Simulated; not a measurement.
**CH₃Cl (triplet): one geometry, many settings at distance Cl1–H2 along a hydrogen transfer = 1.544 Å**

What do other methods and options give for CH₃Cl (triplet) at this geometry, and how long do they take?

The runs use an electronic-structure code, Gaussian basis; the settings change from run to run.

3 further runs of the same task are left out: 3 that didn't finish.

### Step 1. What is computed

The geometry derives from fragments relaxed apart (PBE0/def2-TZVP) and kept rigid, so it is no stationary point. A hydrogen atom is moved between rigid fragments.

5 atoms, charge 0, spin multiplicity 3.

Atoms are counted from 1 here; the program's logs count them from 0.

Bond lengths: Cl1–H2 1.544 Å, C3–H4 1.079 Å, C3–H5 1.079 Å. Angles: H4–C3–H5 134.8°.

### Step 2. CASSCF(6,5)/def2-SVP

The input, in.yaml:

```yaml
crystal:
  periodic: [false, false, false]
  atoms:
    - {symbol: Cl, position_ang: [-0.877230, 0.000000, 0.000000]}
    - {symbol: H, position_ang: [0.666770, 0.000000, 0.000000]}
    - {symbol: C, position_ang: [2.109770, 0.000000, 0.000000]}
    - {symbol: H, position_ang: [2.524238, 0.000000, 0.996161]}
    - {symbol: H, position_ang: [2.524238, 0.000000, -0.996161]}
basis:
  gaussian: {orbitals: def2-SVP, point_charges: [{charge: 0.50, position_ang: [5.362, 0.940, 0.542]}]}
magnetization: {spin_polarized: false, initial_magnetization: 2}
hamiltonian: {pseudopotentials: {relativity: scalar}}
correlation: {active_space: {window: {electrons: 6, orbitals: 5}}}
scf: {lower_state_search: full}
```

Started as:

```bash
> dft run in.yaml --threads 1 --pin off --events-out ev --progress --plain --max-ram 2393MiB
```

Output:

```text
Functional definition: HF
  name "HF"
  cite "Fock, Z. Phys. 61, 126 (1930) doi:10.1007/BF01340294"
  parent pbe
  exchange = exact_x
  correlation = 0
467 factors; integrals over basis functions are off by at most 1.6e-3 eV
mean field evaluation 1: about -13606.2503 eV, gradient 1.2e1 eV
mean field evaluation 2: about -13606.2519 eV, gradient 1.2e1 eV
mean field evaluation 4: about -13607.0529 eV, gradient 2.1e0 eV
mean field evaluation 8: about -13607.0841 eV, gradient 1.8e-1 eV
mean field evaluation 16: about -13605.7758 eV, gradient 2.2e0 eV
mean field evaluation 32: about -13605.7733 eV, gradient 2.2e0 eV
mean field evaluation 64: about -13595.9000 eV, gradient 5.2e1 eV
mean field evaluation 96: about -13607.0833 eV, gradient 2.8e-1 eV
mean field -13607.08566632 eV, -500.0511750232 hartree, gradient 1.1e-6 eV, S^2 2.000000; 10 other end points of the search recorded, 0 dependent functions left out
reference -13607.08566632 eV, -500.0511750232 hartree; 14, 12 occupied and 33, 35 virtual orbitals, 467 factors
state -13607.95086892 eV, -500.0829706323 hartree
Total energy: -13607.95086892 eV, -500.0829706323 hartree
Relativity: scalar
```

It took 1.8 s on 1 thread of Arm Neoverse V2, shared host.

From the report: 100 determinants; active occupations 2.00, 1.96, 1.00, 1.00, 0.05.

### Step 3. CASSCF(2,4)/cc-pVDZ

The input, in.yaml:

```yaml
crystal:
  periodic: [false, false, false]
  atoms:
    - {symbol: Cl, position_ang: [-0.877230, 0.000000, 0.000000]}
    - {symbol: H, position_ang: [0.666770, 0.000000, 0.000000]}
    - {symbol: C, position_ang: [2.109770, 0.000000, 0.000000]}
    - {symbol: H, position_ang: [2.524238, 0.000000, 0.996161]}
    - {symbol: H, position_ang: [2.524238, 0.000000, -0.996161]}
basis:
  gaussian: {orbitals: cc-pVDZ}
magnetization: {spin_polarized: false, initial_magnetization: 2}
correlation: {active_space: {window: {electrons: 2, orbitals: 4}, states: [{multiplicity: 3, weights: [1, 0.5]}], root: 1}}
scf: {lower_state_search: off}
```

The command is unchanged.

Output:

```text
Functional definition: HF
  name "HF"
  cite "Fock, Z. Phys. 61, 126 (1930) doi:10.1007/BF01340294"
  parent pbe
  exchange = exact_x
  correlation = 0
these checks for a lower state are left out or cut short: stability, starts, cluster_reference, orbital_swaps, neighbouring_geometries, increment
862 factors; integrals over basis functions are off by at most 2.1e-7 eV
mean field evaluation 1: about -13577.0666 eV, gradient 1.3e1 eV
mean field evaluation 2: about -13577.0671 eV, gradient 1.3e1 eV
mean field evaluation 4: about -13577.9226 eV, gradient 2.3e0 eV
mean field evaluation 8: about -13577.9641 eV, gradient 1.5e-1 eV
mean field -13577.96493196 eV, -498.9810077745 hartree, gradient 4.7e-6 eV, S^2 2.000000; 0 other end points of the search recorded, 0 dependent functions left out
reference -13577.96493196 eV, -498.9810077745 hartree; 14, 12 occupied and 33, 35 virtual orbitals, 862 factors
state -13577.90896725 eV, -498.9789511093 hartree
state -13569.76497245 eV, -498.6796648205 hartree
Total energy: -13569.76497245 eV, -498.6796648205 hartree
Checks for a lower state left out: stability, starts, cluster_reference, orbital_swaps, neighbouring_geometries, increment
```

It took 1.1 s on 1 thread of Arm Neoverse V2, shared host.

From the report: 16 determinants; active occupations (of the averaged states) 1.00, 0.67, 0.33, 0.00.

### Step 4. HF/6-31G*

The input, in.yaml:

```yaml
crystal:
  periodic: [false, false, false]
  atoms:
    - {symbol: Cl, position_ang: [-0.877230, 0.000000, 0.000000]}
    - {symbol: H, position_ang: [0.666770, 0.000000, 0.000000]}
    - {symbol: C, position_ang: [2.109770, 0.000000, 0.000000]}
    - {symbol: H, position_ang: [2.524238, 0.000000, 0.996161]}
    - {symbol: H, position_ang: [2.524238, 0.000000, -0.996161]}
basis:
  gaussian: {orbitals: "6-31G*"}
magnetization: {spin_polarized: true, initial_magnetization: 2}
hamiltonian: {xc: hf}
accuracy: high
output: {orbitals: {seedname: orbitals}}
```

Same command.

Output:

```text
Functional definition: HF
  name "HF"
  cite "Fock, Z. Phys. 61, 126 (1930) doi:10.1007/BF01340294"
  parent pbe
  exchange = exact_x
  correlation = 0
760 factors; integrals over basis functions are off by at most 3.5e-9 eV
mean field evaluation 1: about -13576.1938 eV, gradient 1.1e1 eV
mean field evaluation 2: about -13576.2093 eV, gradient 1.1e1 eV
mean field evaluation 4: about -13577.3817 eV, gradient 2.1e0 eV
mean field evaluation 8: about -13577.4590 eV, gradient 4.1e-3 eV
mean field evaluation 16: about -13577.4590 eV, gradient 1.7e-8 eV
mean field -13577.45903996 eV, -498.9624165864 hartree, gradient 1.7e-8 eV, S^2 2.067805; 0 other end points of the search recorded, 0 dependent functions left out
reference -13577.45903996 eV, -498.9624165864 hartree; 14, 12 occupied and 26, 28 virtual orbitals, 760 factors
Total energy: -13577.45903996 eV, -498.9624165864 hartree
```

Wall time 0.39 s (1 thread of Arm Neoverse V2, shared host).

From the report: ⟨S²⟩ of the determinant 2.068 (pure triplet: 2.00).

### Step 5. MP2 on UHF/cc-pVDZ

in.yaml, as its differences from that of step 4:

```diff
@@ -9,6 +9,4 @@
 basis:
-  gaussian: {orbitals: "6-31G*"}
+  gaussian: {orbitals: cc-pVDZ}
 magnetization: {spin_polarized: true, initial_magnetization: 2}
-hamiltonian: {xc: hf}
-accuracy: high
-output: {orbitals: {seedname: orbitals}}
+correlation: {method: mp2, electrons: outside_noble_gas}
```

Same command.

Output:

```text
Functional definition: HF
  name "HF"
  cite "Fock, Z. Phys. 61, 126 (1930) doi:10.1007/BF01340294"
  parent pbe
  exchange = exact_x
  correlation = 0
456 factors; integrals over basis functions are off by at most 1.5e-3 eV
mean field evaluation 1: about -13577.1814 eV, gradient 1.1e1 eV
mean field evaluation 2: about -13577.1820 eV, gradient 1.1e1 eV
mean field evaluation 4: about -13578.3054 eV, gradient 1.9e0 eV
mean field evaluation 8: about -13578.3658 eV, gradient 1.6e-3 eV
mean field -13578.36579670 eV, -498.9957392818 hartree, gradient 1.8e-6 eV, S^2 2.062300; 0 other end points of the search recorded, 0 dependent functions left out
6 core orbitals not correlated: weight in the atoms' cores, before any rotation towards them, 1.000 or more for the frozen orbitals, at most 0.000 for the correlated occupied ones
reference -13578.36579670 eV, -498.9957392818 hartree; 8, 6 occupied and 33, 35 virtual orbitals, 456 factors
second order -6.78911829 eV of doubles, -0.00000000 eV of singles
Total energy: -13585.15491498 eV, -499.2452347769 hartree
```

Wall time 0.3 s (1 thread of Arm Neoverse V2, shared host).

From the report: ⟨S²⟩ of the determinant 2.062 (pure triplet: 2.00).

### Step 6. HF/6-31G

in.yaml, as its differences from that of step 5:

```diff
@@ -9,4 +9,5 @@
 basis:
-  gaussian: {orbitals: cc-pVDZ}
+  gaussian: {orbitals: 6-31G}
 magnetization: {spin_polarized: true, initial_magnetization: 2}
-correlation: {method: mp2, electrons: outside_noble_gas}
+hamiltonian: {xc: hf}
+output: {forces: true, orbitals: {seedname: orbitals}}
```

The command is unchanged.

Output, cut to the lines that bear on the results:

```text
Functional definition: HF
  name "HF"
  cite "Fock, Z. Phys. 61, 126 (1930) doi:10.1007/BF01340294"
  parent pbe
[...]
363 factors; integrals over basis functions are off by at most 2.8e-4 eV
[...]
mean field -13576.90652456 eV, -498.9421120197 hartree, gradient 3.2e-5 eV, S^2 2.066160; 0 other end points of the search recorded, 0 dependent functions left out
[...]
reference -13576.90652456 eV, -498.9421120197 hartree; 14, 12 occupied and 14, 16 virtual orbitals, 363 factors
Total energy: -13576.90652456 eV, -498.9421120197 hartree
Atom 0 at    -0.877230     0.000000     0.000000 Å, force     0.345153     0.000000     0.000000 eV/Å
Atom 1 at     0.666770     0.000000     0.000000 Å, force     0.673604    -0.000000     0.000000 eV/Å
Atom 2 at     2.109770     0.000000     0.000000 Å, force    -0.937981    -0.000000     0.000000 eV/Å
Atom 3 at     2.524238     0.000000     0.996161 Å, force    -0.040388     0.000000    -0.419555 eV/Å
Atom 4 at     2.524238     0.000000    -0.996161 Å, force    -0.040388     0.000000     0.419555 eV/Å
Dipole moment:     0.636246     0.000000    -0.000000 e Å
```

Run time: 0.24 s. Hardware: 1 thread of Arm Neoverse V2, shared host.

From the report: ⟨S²⟩ of the determinant 2.066 (pure triplet: 2.00).

### Step 7. CCSD(T) on ROHF/STO-3G

in.yaml, as its differences from that of step 6:

```diff
@@ -9,5 +9,5 @@
 basis:
-  gaussian: {orbitals: 6-31G}
-magnetization: {spin_polarized: true, initial_magnetization: 2}
-hamiltonian: {xc: hf}
-output: {forces: true, orbitals: {seedname: orbitals}}
+  gaussian: {orbitals: STO-3G}
+magnetization: {spin_polarized: false, initial_magnetization: 2}
+correlation: {method: ccsd_t, electrons: valence}
+scf: {omitted_lower_state_checks: [cluster_reference]}
```

Launched as before.

Output, cut to the lines that bear on the results:

```text
Functional definition: HF
  name "HF"
  cite "Fock, Z. Phys. 61, 126 (1930) doi:10.1007/BF01340294"
  parent pbe
[...]
194 factors; integrals over basis functions are off by at most 3.1e-5 eV
[...]
mean field -13430.20662431 eV, -493.5509901224 hartree, gradient 2.0e-6 eV, S^2 2.000000; 7 other end points of the search recorded, 0 dependent functions left out
6 core orbitals not correlated: weight in the atoms' cores, before any rotation towards them, 1.000 or more for the frozen orbitals, at most 0.000 for the correlated occupied ones
reference -13430.20662431 eV, -493.5509901224 hartree; 8, 6 occupied and 3, 5 virtual orbitals, 194 factors
second order -1.26211108 eV of doubles, -0.19173001 eV of singles
cycle   1  -1.90289592 eV  change   -4.4e-1 eV  update   6.5e-2
[...]
cycle  10  -2.22026836 eV  change    1.1e-5 eV  update   5.6e-6
perturbative correction -0.01046032 eV, -0.0003844098 hartree
Total energy: -13432.43735299 eV, -493.6329678895 hartree
Checks for a lower state left out: cluster_reference
```

It took 0.27 s on 1 thread of Arm Neoverse V2, shared host.

From the report: correlation -2.2307 eV; T1 0.029; largest double amplitude 0.11.

### Step 8. NEVPT4(SD)(2,3)/STO-3G

in.yaml, as its differences from that of step 7:

```diff
@@ -11,3 +11,2 @@
 magnetization: {spin_polarized: false, initial_magnetization: 2}
-correlation: {method: ccsd_t, electrons: valence}
-scf: {omitted_lower_state_checks: [cluster_reference]}
+correlation: {method: fic_nevpt4_sd, electrons: valence, active_space: {window: {electrons: 2, orbitals: 3}}}
```

Launched as before.

Output, cut to the lines that bear on the results:

```text
Functional definition: HF
  name "HF"
  cite "Fock, Z. Phys. 61, 126 (1930) doi:10.1007/BF01340294"
  parent pbe
[...]
194 factors; integrals over basis functions are off by at most 3.1e-5 eV
[...]
mean field -13430.20662431 eV, -493.5509901224 hartree, gradient 2.0e-6 eV, S^2 2.000000; 7 other end points of the search recorded, 0 dependent functions left out
reference -13430.20662431 eV, -493.5509901224 hartree; 14, 12 occupied and 3, 5 virtual orbitals, 194 factors
state -13430.20662431 eV, -493.5509901224 hartree
state -13430.20662431 eV, -493.5509901224 hartree; corrected -13432.30677100 eV, -493.6281690899 hartree
WARN: 1 active orbitals are nearly empty or full. The corrections depend on them more than the energy does, and are more stable in an active space without them
Total energy: -13432.30677100 eV, -493.6281690899 hartree
```

Wall time 0.45 s (1 thread of Arm Neoverse V2, shared host).

From the report: 4 determinants; active occupations 1.00, 1.00, 0.00. The report marks this result as in doubt.

### Step 9. BCCD(T)/6-31G

in.yaml, as its differences from that of step 8:

```diff
@@ -9,4 +9,5 @@
 basis:
-  gaussian: {orbitals: STO-3G}
-magnetization: {spin_polarized: false, initial_magnetization: 2}
-correlation: {method: fic_nevpt4_sd, electrons: valence, active_space: {window: {electrons: 2, orbitals: 3}}}
+  gaussian: {orbitals: 6-31G}
+magnetization: {spin_polarized: true, initial_magnetization: 2}
+hamiltonian: {xc: {name: PBE}}
+correlation: {method: bccd_t, electrons: valence}
```

Same command.

Output, cut to the lines that bear on the results:

```text
Functional definition: PBE
  name "PBE"
  cite "Perdew, Burke & Ernzerhof, Phys. Rev. Lett. 77, 3865 (1996) doi:10.1103/PhysRevLett.77.3865"
  parent pbe
[...]
363 factors; integrals over basis functions are off by at most 2.8e-4 eV
[...]
mean field -13596.74414535 eV, -499.6711311373 hartree, gradient 3.1e-6 eV, S^2 2.007717; 6 other end points of the search recorded, 0 dependent functions left out
6 core orbitals not correlated: weight in the atoms' cores, before any rotation towards them, 1.000 or more for the frozen orbitals, at most 0.000 for the correlated occupied ones
reference -13576.47132931 eV, -498.9261188892 hartree; 8, 6 occupied and 14, 16 virtual orbitals, 363 factors
second order -3.19733617 eV of doubles, -0.22231662 eV of singles
cycle   1  -3.80320516 eV  change   -3.9e-1 eV  update   5.6e-2
[...]
cycle  10  -4.01113477 eV  change    8.7e-6 eV  update   1.2e-5
perturbative correction -0.05878133 eV, -0.0021601739 hartree
Total energy: -13580.54124540 eV, -499.0756855470 hartree
```

It took 2.8 s on 1 thread of Arm Neoverse V2, shared host.

From the report: ⟨S²⟩ of the determinant 2.008 (pure triplet: 2.00); correlation -4.0699 eV; largest double amplitude 0.08.

### Step 10. All runs side by side

Where basis and cores are those of an earlier UCCSDT(Q)/cc-pVDZ run (-13586.3913 eV), and the state is the same kind, the miss against it is given. † marks a result that the program doubts.

```csv
level,correlated,functions,energy (eV),from UCCSDT(Q) (meV),time
"CASSCF(6,5)/def2-SVP (beside a point charge, relativity set)",,47,-13607.9509,,1.8 s
"CASSCF(2,4)/cc-pVDZ (excited root 1 of an average)",,47,-13569.7650,,1.1 s
HF/6-31G*,,40,-13577.4590,,0.39 s
MP2 on UHF/cc-pVDZ,outside noble gas,47,-13585.1549,1236.4,0.3 s
HF/6-31G,,28,-13576.9065,,0.24 s
CCSD(T) on ROHF/STO-3G,valence,17,-13432.4374,,0.27 s
"NEVPT4(SD)(2,3)/STO-3G †",valence,17,-13432.3068,,0.45 s
BCCD(T)/6-31G (on PBE orbitals),valence,28,-13580.5412,,2.8 s
```

### Step 11. Results

| quantity | value |
| --- | --- |
| runs | 8 |
| quickest | HF/6-31G, 0.24 s |
| slowest | BCCD(T)/6-31G (on PBE orbitals), 2.8 s |

**Reading.** Total energies in different bases, with other cores or another treatment of relativity can't be set against each other. BCCD(T)/6-31G (on PBE orbitals) took 12 times as long as HF/6-31G; the jobs differ in more than the method.
